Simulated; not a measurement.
### Question
Li (bcc (W type), Im-3m) is relaxed with PBEsol (plane waves, PAW). What lattice parameters of the conventional cell result?

### Answer
a = 3.434 Å.

Measured, for comparison: a (Å) 3.449 [static lattice; 0 K; as given in Gábor I. Csonka, John P. Perdew, Adrienn Ruzsinszky et al., Physical Review B (2009), arXiv:0903.4037] against 3.434. The calculation is for a static lattice.

Symmetry was held in the PBEsol relaxation.

Potentials: the later of the program's two PAW sets.
